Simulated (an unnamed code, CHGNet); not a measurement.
For 1T (CdI2-type) HfS2, the machine-learned potential CHGNet 0.3.0 (trained on PBE and PBE+U data) gives:

- equilibrium lattice constant a: 3.654 Å
- c axis length: 6.524 Å

Question: What does PBE0 (unnamed code, plane waves, PAW) give for the same quantities?

Answer: 
- lattice constant a: 3.649 Å (falls by 0.1 %)
- lattice parameter c: 6.598 Å (increases by 1.1 %; not fully relaxed, and the true PBE0 minimum lies at a longer c)

For comparison: lattice constant a 3.635 Å (measured, temperature not stated, no zero-point or thermal correction; as tabulated in Björkman (2014), arXiv:1406.2436); lattice parameter c 5.83 Å (measured, temperature not stated, zero-point anharmonic expansion removed (computed with revB86b-DF2); no thermal correction; as tabulated in Björkman (2014), arXiv:1406.2436).

Changes are worked out from the printed values.

Unless a cell is named, each level is at its own relaxed cell (CHGNet 0.3.0 25.15, PBE0 25.36 Å³/atom). The layers are so weakly bound in PBE0 that its relaxation stopped early, at a pressure of 0.02 GPa. A fit of pressure against volume puts the minimum at 25.72 Å³/atom, so the size of the change in c is uncertain by about as much as the change itself.

Levels without +SOC leave out spin–orbit coupling, which shifts energies and cells of such heavy elements.

Caveats: the cell comes from a level without a dispersion term, which matters for the spacing of layers, chains or molecules (PBE0). The unnamed code's density-functional and Hartree–Fock values are scalar-relativistic unless marked +SOC, with PAW data made under PBE.
